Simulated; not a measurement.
According to r²SCAN+D4 (plane waves, PAW), ZrS₂ in the CdI2 type structure (P-3m1) relaxes to a = 3.680 Å, c = 5.933 Å. Zr has 6 nearest neighbours from 2.57 Å (octahedral); S has 3 nearest neighbours from 2.57 Å (trigonal pyramidal). Against the elements it lies at -1.81 eV/atom, with no fitted shifts.

The Kohn–Sham gap is 1.26 eV (indirect). The valence maximum lies on the K–Γ line, 83 % of the way from K and the conduction minimum at L (3 equivalent valleys). The screened hybrid HSE06 puts the gap at 1.75 eV. Gap from r²SCAN+D4 with spin–orbit coupling: 1.25 eV. Electrons at the band edge weigh 0.33, 1.0, 2.7 mₑ (principal values).

An equation-of-state fit gives a bulk modulus of 23.3 GPa. Bader charges are Zr +2.20, S -1.10 e.

Measured, for comparison: gap (eV) 1.70 [fundamental, indirect; temperature not stated; as given in Miłosz Rybak, Tomasz Woźniak, Magdalena Birowska et al., Nanomaterials (2022), arXiv:2210.12074] against 1.26 (1.25 with spin–orbit coupling); HSE06 1.75; a (Å) 3.662 [temperature not stated; as given in Torbjörn Björkman, The Journal of Chemical Physics (2014), arXiv:1406.2436] against 3.680; c (Å) 5.805 [temperature not stated; as given in Torbjörn Björkman, The Journal of Chemical Physics (2014), arXiv:1406.2436] against 5.933. The calculation is for a static lattice.

The cell was relaxed with r²SCAN+D4 under the symmetry of its start. No spin polarisation was allowed. The references are the lowest solids computed at this level, not always the standard phases. Scalar-relativistic: spin–orbit coupling is off unless named, which matters more the heavier the elements.

Potentials: the later of the program's two PAW sets.
